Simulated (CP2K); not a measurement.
# PBE0/TZV2P-MOLOPT-PBE0-GTH (core potential) run of C4H4O (SMILES c1ccoc1)

What is the energy change on altering one bond length of C4H4O at PBE0/TZV2P-MOLOPT-PBE0-GTH (core potential)? 

The calculation is run with CP2K 2026.2.

**Measured values to compare with.**

From NIST CCCBDB, for the gas: dipole moment 0.66 D.

How close the calculation comes is told below.

## 1. The system as given

The species is C4H4O (9 atoms), meant as a singlet with charge 0. SMILES: `c1ccoc1`. The shape is that of a PBE0-D4/def2-TZVP optimisation.

Bond lengths: C1–C2 1.427 Å, C2–C3 1.353 Å, C3–O4 1.351 Å, C1–C5 1.353 Å, O4–C5 1.351 Å, C1–H6 1.078 Å, C2–H7 1.078 Å, C3–H8 1.077 Å, C5–H9 1.077 Å. Some angles: C1–C2–C3 106.0°, C2–C1–C5 106.0°, C2–C3–O4 110.5°, C3–O4–C5 107.0°, C1–C5–O4 110.5°, C1–C2–H7 127.6°, C3–C2–H7 126.5°, C2–C1–H6 127.6°, C5–C1–H6 126.5°, C2–C3–H8 133.4°.

## 2. The energy at PBE0/TZV2P-MOLOPT-PBE0-GTH (core potential)

File molecule.xyz:

```xyz
9

C      0.281100     0.977400    -0.084000
C      0.817600    -0.248800    -0.579600
C     -0.000500    -1.224800    -0.122600
O     -1.001000    -0.697400     0.616400
C     -0.817300     0.641100     0.630900
H      0.663600     1.973100    -0.240900
H      1.694300    -0.382300    -1.192800
H     -0.006600    -2.296600    -0.230700
H     -1.542600     1.212000     1.186300
```

File gas.inp:

```
&GLOBAL
  PROJECT gas
  RUN_TYPE ENERGY
  PRINT_LEVEL MEDIUM
&END GLOBAL

&FORCE_EVAL
  METHOD QS
  &DFT
    BASIS_SET_FILE_NAME BASIS_MOLOPT_UZH
    BASIS_SET_FILE_NAME BASIS_ADMM_UZH
    POTENTIAL_FILE_NAME POTENTIAL_UZH
    &QS
      METHOD GPW
      EPS_DEFAULT 1.0E-10
    &END QS
    &MGRID
      CUTOFF 400
      REL_CUTOFF 50
      NGRIDS 4
    &END MGRID
    &POISSON
      PERIODIC NONE
      POISSON_SOLVER MULTIPOLE
    &END POISSON
    &SCF
      SCF_GUESS ATOMIC
      EPS_SCF 1.0E-06
      MAX_SCF 30
      &OT
        MINIMIZER CG
        PRECONDITIONER FULL_ALL
      &END OT
      &OUTER_SCF
        EPS_SCF 1.0E-06
        MAX_SCF 10
      &END OUTER_SCF
    &END SCF
    &XC
      &XC_FUNCTIONAL
        &PBE
          SCALE_X 0.75
          SCALE_C 1.0
        &END PBE
      &END XC_FUNCTIONAL
      &HF
        FRACTION 0.25
        &SCREENING
          EPS_SCHWARZ 1.0E-09
        &END SCREENING
        &MEMORY
          MAX_MEMORY 1050
        &END MEMORY
      &END HF
    &END XC
    &AUXILIARY_DENSITY_MATRIX_METHOD
      ADMM_TYPE ADMMS
      EXCH_CORRECTION_FUNC PBEX
    &END AUXILIARY_DENSITY_MATRIX_METHOD
    &PRINT
      &MOMENTS
        PERIODIC F
        REFERENCE COM
        MAX_MOMENT 1
      &END MOMENTS
      &MO_CUBES
        NLUMO 3
        NHOMO -1
        WRITE_CUBE F
      &END MO_CUBES
      &HIRSHFELD OFF
      &END HIRSHFELD
    &END PRINT
  &END DFT
  &SUBSYS
    &CELL
      ABC 10.2 11.3 9.4
      PERIODIC NONE
    &END CELL
    &TOPOLOGY
      COORD_FILE_NAME molecule.xyz
      COORD_FILE_FORMAT XYZ
      &CENTER_COORDINATES
      &END CENTER_COORDINATES
    &END TOPOLOGY
    &KIND C
      BASIS_SET ORB TZV2P-MOLOPT-PBE0-GTH-q4
      BASIS_SET AUX_FIT admm-tzp-q4
      POTENTIAL GTH-PBE0-q4
    &END KIND
    &KIND O
      BASIS_SET ORB TZV2P-MOLOPT-PBE0-GTH-q6
      BASIS_SET AUX_FIT admm-tzp-q6
      POTENTIAL GTH-PBE0-q6
    &END KIND
    &KIND H
      BASIS_SET ORB TZV2P-MOLOPT-PBE0-GTH-q1
      BASIS_SET AUX_FIT admm-tzp-q1
      POTENTIAL GTH-PBE0-q1
    &END KIND
  &END SUBSYS
&END FORCE_EVAL
```

Run with:

```
$ OMP_NUM_THREADS=1 cp2k.psmp gas.inp > gas.out
```

Standard output:

```text
CP2K| version string:                                       CP2K version 2026.2
[...]
 GLOBAL| Method name                                                        CP2K
[...]
 GLOBAL| Run type                                                         ENERGY
[...]
 DFT| Spin restricted Kohn-Sham (RKS) calculation                            RKS
 DFT| Multiplicity                                                             1
[...]
 DFT| Charge                                                                   0
[...]
 FUNCTIONAL| PBE:
 QS| Method:                                                                 GPW
[...]
 QS| Density cutoff [a.u.]:                                                200.0
[...]
 QS| Relative density cutoff [a.u.]:                                        25.0
[...]
                             - Atoms:                                          9
[...]
                             - Spherical basis functions:                    201
[...]
 Number of electrons:                                                         26
[...]
     1 OT CG       0.15E+00    7.2     0.12815279       -37.0045037812 -3.70E+01
[...]
     2 OT CG       0.21E+00    5.2     0.00000063       -41.1080162458 -4.14E-10
  *** SCF run converged in     2 steps ***
[...]
  Overlap energy of the core charge distribution:               0.00000344167048
  Self energy of the core charge distribution:                -99.86771540838066
  Core Hamiltonian energy:                                     30.44389113337201
  Hartree energy:                                              40.18493152450461
  Exchange-correlation energy:                                 -9.15513533260645
  Hartree-Fock Exchange energy:                                -2.71399160432611
  Total energy:                                               -41.10801624576612
[...]
                     Mulliken Population Analysis
 #  Atom  Element  Kind  Atomic population                           Net charge
       1     C        1          4.111093                             -0.111093
       2     C        1          4.110160                             -0.110160
       3     C        1          3.958936                              0.041064
       4     O        2          6.134171                             -0.134171
       5     C        1          3.958554                              0.041446
       6     H        3          0.937239                              0.062761
       7     H        3          0.936886                              0.063114
       8     H        3          0.926723                              0.073277
       9     H        3          0.926237                              0.073763
 # Total charge                             26.000000                  0.000000
[...]
  Dipole moment [Debye]
    X=  0.4446416E+00 Y=  0.3021671E+00 Z= -0.2713277E+00  Total=      0.6021875
[...]
 WARNING : did not converge in ot_eigensolver
 number of iterations          299  exceeded maximum
 current gradient / target gradient   5.3869410776679217E-004  /    1.0000000000000001E-005
[...]
 HOMO - LUMO gap [eV] :    6.962594
 ENERGY| Total FORCE_EVAL ( QS ) energy [hartree]            -41.108016245766123
[...]
```

It took 4.2 min on 1 thread of Arm Neoverse N1, shared host; peak memory 1 GiB.

## 3. The distorted shape at the same level

File gas.inp:

```
&GLOBAL
    PROJECT gas
    RUN_TYPE ENERGY
    PRINT_LEVEL MEDIUM
&END GLOBAL

&FORCE_EVAL
    METHOD Quickstep
    &DFT
        BASIS_SET_FILE_NAME BASIS_MOLOPT_UZH
        BASIS_SET_FILE_NAME BASIS_ADMM_UZH
        POTENTIAL_FILE_NAME POTENTIAL_UZH
        &QS
            METHOD GPW
            EPS_DEFAULT 1.0E-10
        &END QS
        &MGRID
            CUTOFF 400
            REL_CUTOFF 50
            NGRIDS 4
        &END MGRID
        &POISSON
            PERIODIC NONE
            POISSON_SOLVER MULTIPOLE
        &END POISSON
        &SCF
            SCF_GUESS ATOMIC
            EPS_SCF 1.0E-06
            MAX_SCF 100
            ADDED_MOS 3
            &DIAGONALIZATION
                ALGORITHM STANDARD
            &END DIAGONALIZATION
            &MIXING
                METHOD DIRECT_P_MIXING
                ALPHA 0.4
            &END MIXING
        &END SCF
        &XC
            &XC_FUNCTIONAL
                &PBE
                    SCALE_X 0.75
                    SCALE_C 1.0
                &END PBE
            &END XC_FUNCTIONAL
            &HF
                FRACTION 0.25
                &SCREENING
                    EPS_SCHWARZ 1.0E-09
                &END SCREENING
                &MEMORY
                    MAX_MEMORY 1050
                &END MEMORY
            &END HF
        &END XC
        &AUXILIARY_DENSITY_MATRIX_METHOD
            ADMM_TYPE ADMMS
            EXCH_CORRECTION_FUNC PBEX
        &END AUXILIARY_DENSITY_MATRIX_METHOD
        &PRINT
            &MOMENTS
                PERIODIC F
                REFERENCE COM
                MAX_MOMENT 1
            &END MOMENTS
            &MO ON
                ENERGIES T
                OCCUPATION_NUMBERS T
                NDIGITS 6
                &EACH
                    QS_SCF 0
                &END EACH
                ADD_LAST NUMERIC
            &END MO
            &HIRSHFELD OFF
            &END HIRSHFELD
        &END PRINT
    &END DFT
    &SUBSYS
        &CELL
            ABC 10.6 11.3 9.7
            PERIODIC NONE
        &END CELL
        &COORD
            C      5.686586     6.789150     4.630392
            C      6.223086     5.562950     4.134791
            C      5.404986     4.586950     4.591791
            O      4.404486     5.114350     5.330792
            C      4.588186     6.452850     5.345292
            H      6.069086     7.784850     4.473492
            H      7.099786     5.429450     3.521591
            H      5.398886     3.515150     4.483692
            H      3.500214     7.309217     6.178408
        &END COORD
        &KIND C
            BASIS_SET ORB TZV2P-MOLOPT-PBE0-GTH-q4
            BASIS_SET AUX_FIT admm-tzp-q4
            POTENTIAL GTH-PBE0-q4
        &END KIND
        &KIND O
            BASIS_SET ORB TZV2P-MOLOPT-PBE0-GTH-q6
            BASIS_SET AUX_FIT admm-tzp-q6
            POTENTIAL GTH-PBE0-q6
        &END KIND
        &KIND H
            BASIS_SET ORB TZV2P-MOLOPT-PBE0-GTH-q1
            BASIS_SET AUX_FIT admm-tzp-q1
            POTENTIAL GTH-PBE0-q1
        &END KIND
    &END SUBSYS
&END FORCE_EVAL
```

Run with:

```
$ OMP_NUM_THREADS=1 cp2k.psmp -i gas.inp -o gas.out
```

Standard output, shortened:

```text
CP2K| version string:                                       CP2K version 2026.2
[...]
 GLOBAL| Method name                                                        CP2K
[...]
 GLOBAL| Run type                                                         ENERGY
[...]
 DFT| Spin restricted Kohn-Sham (RKS) calculation                            RKS
 DFT| Multiplicity                                                             1
[...]
 DFT| Charge                                                                   0
[...]
 FUNCTIONAL| PBE:
 QS| Method:                                                                 GPW
[...]
 QS| Density cutoff [a.u.]:                                                200.0
[...]
 QS| Relative density cutoff [a.u.]:                                        25.0
[...]
                             - Atoms:                                          9
[...]
                             - Spherical basis functions:                    201
[...]
 Number of electrons:                                                         26
[...]
     1 P_Mix/Diag. 0.40E+00    7.3     3.47488974       -36.9374382115 -3.69E+01
[...]
    18 DIIS/Diag.  0.42E-06    4.3     0.00000041       -41.0238394630 -2.25E-12
  *** SCF run converged in    18 steps ***
[...]
  Overlap energy of the core charge distribution:               0.00000294515422
  Self energy of the core charge distribution:                -99.86771540838066
  Core Hamiltonian energy:                                     30.09898620660474
  Hartree energy:                                              40.47151653607163
  Exchange-correlation energy:                                 -9.05203519141683
  Hartree-Fock Exchange energy:                                -2.67459455098726
  Total energy:                                               -41.02383946295416
[...]
                     Mulliken Population Analysis
 #  Atom  Element  Kind  Atomic population                           Net charge
       1     C        1          4.097729                             -0.097729
       2     C        1          4.109796                             -0.109796
       3     C        1          3.959963                              0.040037
[...]
  Dipole moment [Debye]
    X=  0.5191168E+00 Y=  0.2179946E+00 Z= -0.3321152E+00  Total=      0.6536852
 ENERGY| Total FORCE_EVAL ( QS ) energy [hartree]            -41.023839462954165
[...]
```

Wall time 91 s (1 thread of Arm Neoverse N1, shared host); peak memory 1.1 GiB.

## 4. Results

At PBE0/TZV2P-MOLOPT-PBE0-GTH (core potential):

| quantity | value |
| --- | --- |
| first shape: total energy | -41.10802 Eh |
| first shape: dipole moment | 0.60 D |
| first shape: HOMO energy | -6.69 eV |
| first shape: LUMO energy | 0.27 eV |
| first shape: HOMO–LUMO gap | 6.96 eV |
| distorted shape: total energy | -41.02384 Eh |
| distorted shape: dipole moment | 0.65 D |
| distorted shape: HOMO energy | -6.74 eV |
| distorted shape: LUMO energy | -0.40 eV |
| distorted shape: HOMO–LUMO gap | 6.34 eV |
| energy change with the C5–H9 bond stretched from 1.077 to 1.616 Å | 2.291 eV |

What this shows: With the C5–H9 bond stretched from 1.077 to 1.616 Å the energy rises by 2.29 eV (221 kJ/mol). The measured dipole moment is 0.66 D (NIST CCCBDB); the computed value is 0.06 D (9 %) too low.
